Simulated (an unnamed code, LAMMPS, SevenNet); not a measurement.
# How well does each level of theory give the elastic constant C11 of hcp Zn?

Reference value: 177 GPa (measured, 0 K, extrapolated to 0 K; zero-point effects included; as tabulated in Galib et al. (2023), arXiv:2209.08184).

```csv
level (code),value (GPa),cell (Å³/atom),difference (%)
COMB comb3 (LAMMPS),135,15.27,-24
Lennard-Jones jacobson2022 (LAMMPS),207,14.86,+16.9
SevenNet-l3i5,122,15.48,-31
LDA (unnamed code),242,13.62,+37
PBE (unnamed code),177,15.24,0.0
PBEsol (unnamed code),215,14.22,+21
r²SCAN (unnamed code),222,14.47,+25
```

Leaving aside COMB comb3 (doubt noted below), Lennard-Jones jacobson2022 (doubt noted below): Of the ranked levels PBE (0.0 %) comes nearest. Once the reference is moved by up to 3.3 % (a margin picked here for doubts on the reference and the settings, and for temperature and zero-point motion) and values within 1.7 % count as equal, the farthest can be LDA (+37 %) or SevenNet-l3i5 (-31 %). Of the ranked levels only PBE lands within 10 %.

The measured value isn't corrected to a static lattice, so vibrations enter the comparison.  COMB comb3, Lennard-Jones jacobson2022: the cell has another shape than the first-principles one, perhaps another minimum in the same group. Each level is taken at its own relaxed cell. Cutoffs differ between the levels. The unnamed code's density-functional and Hartree–Fock values are scalar-relativistic unless marked +SOC, with PAW data made under PBE.

Empirical potentials (COMB comb3, Lennard-Jones jacobson2022) are fitted to chosen data: where that held the value shown, agreement is built in, and what lay outside the fit can be far off. Machine-learned potentials (SevenNet-l3i5) are trained on DFT data: a solid inside that data is no test of them.

Differences are worked out from the printed values.

The unnamed code is a program for electronic structure.
